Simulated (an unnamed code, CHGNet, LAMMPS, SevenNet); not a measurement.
## Ladder of methods for the elastic constant C44 of graphite

Reference value: 5 GPa (measured, temperature not stated, no zero-point or thermal correction, our sources range from 4.00 to 5.05; as tabulated in Savini et al. (2010), arXiv:1008.3639).

```json
[
 {"level (code)": "LCBOP C.lcbop (LAMMPS)", "value (GPa)": "0.24", "cell (Å³/atom)": "8.76", "difference (%)": "-95"},
 {"level (code)": "CHGNet-r²SCAN", "value (GPa)": "2.69", "cell (Å³/atom)": "9.28", "difference (%)": "-46"},
 {"level (code)": "SevenNet-l3i5", "value (GPa)": "1.27", "cell (Å³/atom)": "10.63", "difference (%)": "-75"},
 {"level (code)": "LDA (unnamed code)", "value (GPa)": "4.32", "cell (Å³/atom)": "8.61", "difference (%)": "-13.6"},
 {"level (code)": "PBEsol (unnamed code)", "value (GPa)": "1.59", "cell (Å³/atom)": "9.53", "difference (%)": "-68"},
 {"level (code)": "r²SCAN (unnamed code)", "value (GPa)": "2.54", "cell (Å³/atom)": "9.22", "difference (%)": "-49"}
]
```

The levels aren't ranked against this reference (sources at odds).

The measured value isn't corrected to a static lattice, so vibrations enter the comparison. A static lattice is as a rule stiffer than a warm one, by over a tenth in soft solids.  SevenNet-l3i5: the stacking is the same as in the other rows, but the layers lie much further apart. It was trained on PBE and PBE+U data, which lack a dispersion term. LDA: LDA has no dispersion term either, though it tends to give short spacings of layers, chains or molecules. PBEsol, r²SCAN: the cell comes from a level without a dispersion term, which matters for the spacing of layers, chains or molecules. Each level is taken at its own relaxed cell. Cutoffs differ between the levels. The unnamed code's density-functional and Hartree–Fock values are scalar-relativistic unless marked +SOC, with PAW data made under PBE.

Empirical potentials (LCBOP C.lcbop) are fitted to chosen data: where that held the value shown, agreement is built in, and what lay outside the fit can be far off. Machine-learned potentials (CHGNet-r²SCAN, SevenNet-l3i5) are trained on DFT data: a solid inside that data is no test of them.

Differences are worked out from the printed values.

The unnamed code is an electronic-structure program.
